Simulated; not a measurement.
# C2HF: single points with varied inputs

How do the results and run time of C2HF respond when the settings are drawn wide?

Program: an electronic-structure code, Gaussian basis. Level of theory: the settings change from run to run. These are calculated values, not measurements.

## (1) The relaxed structure

An earlier PBE0-D4 in a triple-zeta def2 set relaxation fixed the geometry.

SMILES `C#CF`, 4 atoms, charge 0, spin multiplicity 1.

Atoms are counted from 1 here; the program's logs count them from 0.

Bond lengths: C1–C2 1.192 Å, C1–H4 1.063 Å, C2–F3 1.270 Å. Angles: C2–C1–H4 180.0°, C1–C2–F3 180.0°.

## (2) wPBEh/6-31++G**

This run has atoms shaken by 0.15 Å.

The input, in.yaml:

```yaml
crystal:
  periodic: [false, false, false]
  atoms:
    - {symbol: C, position_ang: [-0.381579, 0.300568, -0.151747]}
    - {symbol: C, position_ang: [0.303253, -0.328141, 0.156687]}
    - {symbol: F, position_ang: [1.180923, -1.159638, 0.652868]}
    - {symbol: H, position_ang: [-0.693897, 1.109559, -0.565320]}
basis:
  gaussian: {orbitals: "6-31++G**"}
hamiltonian: {xc: {name: wPBEh}}
```

Command:

```sh
> dft run in.yaml --threads 2 --pin off --events-out ev --progress --plain --max-ram 32768MiB --backend cpu
```

Log:

```text
Functional definition: wPBEh
  name "wPBEh"
  cite "Heyd, Scuseria & Ernzerhof, J. Chem. Phys. 118, 8207 (2003) doi:10.1063/1.1564060"
  cite "Krukau, Vydrov, Izmaylov & Scuseria, J. Chem. Phys. 125, 224106 (2006) doi:10.1063/1.2404663"
  cite "Heyd & Scuseria, J. Chem. Phys. 120, 7274 (2004) doi:10.1063/1.1668634"
  cite "Ernzerhof & Perdew, J. Chem. Phys. 109, 3313 (1998) doi:10.1063/1.476928"
  cite "Perdew, Burke & Ernzerhof, Phys. Rev. Lett. 77, 3865 (1996) doi:10.1103/PhysRevLett.77.3865"
  parent pbe
  parameter a = 0.25
  parameter omega = 0.11/bohr
  exchange = wpbe_x - a*pbe_x_sr(omega) + a*exact_x_sr(omega)
  correlation = pbe_c
614 factors; their error is unknown
60 factors; integrals over basis functions are off by at most 7.4e-6 eV
mean field evaluation 1: about -4787.0942 eV, gradient 5.8e1 eV
mean field evaluation 2: about -4784.9522 eV, gradient 6.4e1 eV
mean field evaluation 4: about -4794.5734 eV, gradient 4.0e0 eV
mean field evaluation 8: about -4794.5987 eV, gradient 2.8e-2 eV
mean field evaluation 16: about -4794.6007 eV, gradient 7.2e-6 eV
mean field -4794.60069587 eV, -176.1983256761 hartree, gradient 7.2e-6 eV, S^2 0.000000; 0 other end points of the search recorded, 0 dependent functions left out
reference -4794.60074913 eV, -176.1983276334 hartree; 11, 11 occupied and 52, 52 virtual orbitals, 614 factors
Total energy: -4794.60074913 eV, -176.1983276334 hartree
```

It took 1.6 s on 2 threads of AMD EPYC 7R13, shared host.

## (3) B2PLYP/aug-cc-pVDZ

Set apart from the defaults: atoms shaken by 0.08 Å, high accuracy.

The input, in.yaml:

```yaml
crystal:
  periodic: [false, false, false]
  atoms:
    - {symbol: C, position_ang: [-0.417318, 0.455368, -0.376595]}
    - {symbol: C, position_ang: [0.327797, -0.323787, 0.284105]}
    - {symbol: F, position_ang: [0.994582, -1.173025, 0.834623]}
    - {symbol: H, position_ang: [-1.075552, 1.125108, -0.808951]}
basis:
  gaussian: {orbitals: aug-cc-pVDZ}
hamiltonian: {xc: {name: B2PLYP}}
accuracy: high
output: {forces: true}
```

The command is unchanged.

Log:

```text
Functional definition: B2PLYP
  name "B2PLYP"
  cite "Grimme, J. Chem. Phys. 124, 034108 (2006) doi:10.1063/1.2148954"
  cite "Becke, Phys. Rev. A 38, 3098 (1988) doi:10.1103/PhysRevA.38.3098"
  cite "Lee, Yang & Parr, Phys. Rev. B 37, 785 (1988) doi:10.1103/PhysRevB.37.785"
  parameter a = 0.53
  parameter c = 0.27
  exchange = (1 - a)*b88_x + a*exact_x
  correlation = (1 - c)*lyp_c + c*(mp2_os + mp2_ss)
1364 factors; integrals over basis functions are off by at most 2.4e-9 eV
mean field evaluation 1: about -4792.9090 eV, gradient 3.6e1 eV
mean field evaluation 2: about -4792.9070 eV, gradient 3.6e1 eV
mean field evaluation 4: about -4795.8113 eV, gradient 8.8e0 eV
mean field evaluation 8: about -4795.9989 eV, gradient 3.5e-2 eV
mean field evaluation 16: about -4795.9989 eV, gradient 8.5e-6 eV
mean field -4795.99893989 eV, -176.2497101961 hartree, gradient 1.4e-8 eV, S^2 0.000000; 0 other end points of the search recorded, 0 dependent functions left out
3 core orbitals not correlated: weight in the atoms' cores, before any rotation towards them, 1.000 or more for the frozen orbitals, at most 0.000 for the correlated occupied ones
reference -4795.99896294 eV, -176.2497110433 hartree; 8, 8 occupied and 67, 67 virtual orbitals, 1364 factors
second order -15.66476166 eV of doubles, -0.00000000 eV of singles
the calculation of the forces begins
Total energy: -4800.22844859 eV, -176.4051417740 hartree
Atom 0 at    -0.417318     0.455368    -0.376595 Å, force     3.714440    -3.888360     3.113709 eV/Å
Atom 1 at     0.327797    -0.323787     0.284105 Å, force    -5.684158     6.197053    -4.777787 eV/Å
Atom 2 at     0.994582    -1.173025     0.834623 Å, force     2.913980    -3.422896     2.336831 eV/Å
Atom 3 at    -1.075552     1.125108    -0.808951 Å, force    -0.944263     1.114203    -0.672753 eV/Å
Dipole moment:    -0.033348     0.018978     0.000504 e Å
```

Wall time 8 s (2 threads of AMD EPYC 7R13, shared host).

Largest force 9.672 eV/Å, dipole 0.18 D.

## (4) PBE0-DH/cc-pVTZ

Options: charge -1, multiplicity 2, the search for lower states set to off.

The input, in.yaml:

```yaml
crystal:
  periodic: [false, false, false]
  atoms:
    - {symbol: C, position_ang: [-0.347158, 0.438055, -0.295213]}
    - {symbol: C, position_ang: [0.317092, -0.395997, 0.238633]}
    - {symbol: F, position_ang: [1.024253, -1.284235, 0.807182]}
    - {symbol: H, position_ang: [-0.938688, 1.181878, -0.770903]}
basis:
  gaussian: {orbitals: cc-pVTZ}
total_charge: -1
magnetization: {spin_polarized: true, initial_magnetization: 1}
hamiltonian: {xc: {name: PBE0-DH}}
scf: {lower_state_search: off}
output: {forces: true}
```

The command is unchanged.

Log:

```text
Functional definition: PBE0-DH
  name "PBE0-DH"
  cite "Brémond & Adamo, J. Chem. Phys. 135, 024106 (2011) doi:10.1063/1.3604569"
  cite "Perdew, Burke & Ernzerhof, Phys. Rev. Lett. 77, 3865 (1996) doi:10.1103/PhysRevLett.77.3865"
  parameter a = 1/2
  parameter c = 1/8
  exchange = (1 - a)*pbe_x + a*exact_x
  correlation = (1 - c)*pbe_c + c*(mp2_os + mp2_ss)
these checks for a lower state are left out or cut short: starts, cluster_reference, orbital_swaps, neighbouring_geometries, increment
625 factors; integrals over basis functions are off by at most 5.9e-4 eV
mean field evaluation 1: about -4784.4353 eV, gradient 4.9e1 eV
mean field evaluation 2: about -4784.6464 eV, gradient 4.9e1 eV
mean field evaluation 4: about -4794.5831 eV, gradient 8.8e0 eV
mean field evaluation 8: about -4794.8928 eV, gradient 7.9e-1 eV
mean field evaluation 16: about -4794.9027 eV, gradient 1.1e-2 eV
a density is far from that of the atoms, so the factors are made again for it
677 factors; integrals over basis functions are off by at most 5.2e-4 eV
mean field evaluation 32: about -4794.9021 eV, gradient 8.2e-3 eV
mean field evaluation 64: about -4794.9021 eV, gradient 1.1e-5 eV
mean field -4794.90211453 eV, -176.2094026075 hartree, gradient 2.1e-6 eV, S^2 0.750760; 1 other end points of the search recorded, 0 dependent functions left out
3 core orbitals not correlated: weight in the atoms' cores, before any rotation towards them, 1.000 or more for the frozen orbitals, at most 0.000 for the correlated occupied ones
reference -4794.90212860 eV, -176.2094031247 hartree; 9, 8 occupied and 92, 93 virtual orbitals, 677 factors
second order -19.05402574 eV of doubles, -0.00000000 eV of singles
the calculation of the forces begins
Total energy: -4797.28388182 eV, -176.2969309410 hartree
Atom 0 at    -0.347158     0.438055    -0.295213 Å, force    -0.187358     0.239202    -0.152030 eV/Å
Atom 1 at     0.317092    -0.395997     0.238633 Å, force    -0.483781     0.598980    -0.388374 eV/Å
Atom 2 at     1.024253    -1.284235     0.807182 Å, force     1.589556    -1.992418     1.277970 eV/Å
Atom 3 at    -0.938688     1.181878    -0.770903 Å, force    -0.918417     1.154236    -0.737565 eV/Å
Dipole moment:     1.007438    -1.266427     0.810094 e Å
Checks for a lower state left out: starts, cluster_reference, orbital_swaps, neighbouring_geometries, increment
```

Wall time 18 s (2 threads of AMD EPYC 7R13, shared host); peak memory 0.29 GiB.

Largest force 2.851 eV/Å, ⟨S²⟩ 0.751.

## (5) revPBE0/aug-cc-pVDZ

Options: atoms shaken by 0.03 Å, high accuracy.

The input, in.yaml:

```yaml
crystal:
  periodic: [false, false, false]
  atoms:
    - {symbol: C, position_ang: [-0.310101, 0.458464, -0.265033]}
    - {symbol: C, position_ang: [0.370180, -0.382377, 0.205600]}
    - {symbol: F, position_ang: [1.032735, -1.280344, 0.771861]}
    - {symbol: H, position_ang: [-0.897877, 1.193191, -0.786008]}
basis:
  gaussian: {orbitals: aug-cc-pVDZ}
hamiltonian: {xc: {name: revPBE0}}
accuracy: high
output: {forces: true}
```

The command is unchanged.

Log:

```text
Functional definition: revPBE0
  name "revPBE0"
  cite "Zhang & Yang, Phys. Rev. Lett. 80, 890 (1998) doi:10.1103/PhysRevLett.80.890"
  cite "Adamo & Barone, J. Chem. Phys. 110, 6158 (1999) doi:10.1063/1.478522"
  cite "Perdew, Burke & Ernzerhof, Phys. Rev. Lett. 77, 3865 (1996) doi:10.1103/PhysRevLett.77.3865"
  parameter a = 0.25
  parameter kappa = 1.245
  parameter beta = 0.06672455060314922
  exchange = (1 - a)*pbe_x(kappa = kappa, mu = beta*pi^2/3) + a*exact_x
  correlation = pbe_c(beta = beta)
1356 factors; integrals over basis functions are off by at most 2.3e-9 eV
mean field evaluation 1: about -4797.7417 eV, gradient 4.2e1 eV
mean field evaluation 2: about -4794.6436 eV, gradient 5.4e1 eV
mean field evaluation 4: about -4802.1637 eV, gradient 1.7e0 eV
mean field evaluation 8: about -4802.1675 eV, gradient 1.1e-2 eV
mean field evaluation 16: about -4802.1675 eV, gradient 1.2e-7 eV
mean field -4802.16745759 eV, -176.4763990405 hartree, gradient 1.8e-8 eV, S^2 0.000000; 0 other end points of the search recorded, 0 dependent functions left out
the calculation of the forces begins
reference -4802.16746301 eV, -176.4763992397 hartree; 11, 11 occupied and 67, 67 virtual orbitals, 1356 factors
Total energy: -4802.16746301 eV, -176.4763992397 hartree
Atom 0 at    -0.310101     0.458464    -0.265033 Å, force    -1.853786     2.362654    -1.555250 eV/Å
Atom 1 at     0.370180    -0.382377     0.205600 Å, force     0.623002    -0.912688     0.586821 eV/Å
Atom 2 at     1.032735    -1.280344     0.771861 Å, force     1.077535    -1.303341     0.777304 eV/Å
Atom 3 at    -0.897877     1.193191    -0.786008 Å, force     0.153250    -0.146625     0.191126 eV/Å
Dipole moment:    -0.055779     0.067871    -0.059659 e Å
```

Run time: 4.3 s. Hardware: 2 threads of AMD EPYC 7R13, shared host.

Largest force 3.382 eV/Å, dipole 0.51 D.

## (6) B2GP-PLYP/6-31G

This run has relativity set to scalar, the search for lower states set to light.

The input, in.yaml:

```yaml
crystal:
  periodic: [false, false, false]
  atoms:
    - {symbol: C, position_ang: [-0.347158, 0.438055, -0.295213]}
    - {symbol: C, position_ang: [0.317092, -0.395997, 0.238633]}
    - {symbol: F, position_ang: [1.024253, -1.284235, 0.807182]}
    - {symbol: H, position_ang: [-0.938688, 1.181878, -0.770903]}
basis:
  gaussian: {orbitals: 6-31G}
hamiltonian: {xc: {name: B2GP-PLYP}, pseudopotentials: {relativity: scalar}}
scf: {lower_state_search: light}
```

The command is unchanged.

Log:

```text
Functional definition: B2GP-PLYP
  name "B2GP-PLYP"
  cite "Karton, Tarnopolsky, Lamère, Schatz & Martin, J. Phys. Chem. A 112, 12868 (2008) doi:10.1021/jp801805p"
  cite "Becke, Phys. Rev. A 38, 3098 (1988) doi:10.1103/PhysRevA.38.3098"
  cite "Lee, Yang & Parr, Phys. Rev. B 37, 785 (1988) doi:10.1103/PhysRevB.37.785"
  parameter a = 0.65
  parameter c = 0.36
  exchange = (1 - a)*b88_x + a*exact_x
  correlation = (1 - c)*lyp_c + c*(mp2_os + mp2_ss)
361 factors; integrals over basis functions are off by at most 2.1e-4 eV
mean field evaluation 1: about -4793.5250 eV, gradient 2.5e1 eV
mean field evaluation 2: about -4793.5330 eV, gradient 2.5e1 eV
mean field evaluation 4: about -4795.0893 eV, gradient 3.5e0 eV
mean field evaluation 8: about -4795.1221 eV, gradient 7.9e-2 eV
mean field evaluation 16: about -4795.1222 eV, gradient 2.3e-6 eV
mean field -4795.12215359 eV, -176.2174888940 hartree, gradient 2.3e-6 eV, S^2 0.000000; 0 other end points of the search recorded, 0 dependent functions left out
3 core orbitals not correlated: weight in the atoms' cores, before any rotation towards them, 1.000 or more for the frozen orbitals, at most 0.000 for the correlated occupied ones
reference -4795.12221634 eV, -176.2174911998 hartree; 8, 8 occupied and 18, 18 virtual orbitals, 361 factors
second order -9.71791957 eV of doubles, -0.00000000 eV of singles
Total energy: -4798.62066738 eV, -176.3460569044 hartree
Relativity: scalar
```

Run time: 0.79 s. Hardware: 2 threads of AMD EPYC 7R13, shared host.

(Continued in part 2 of 2.)
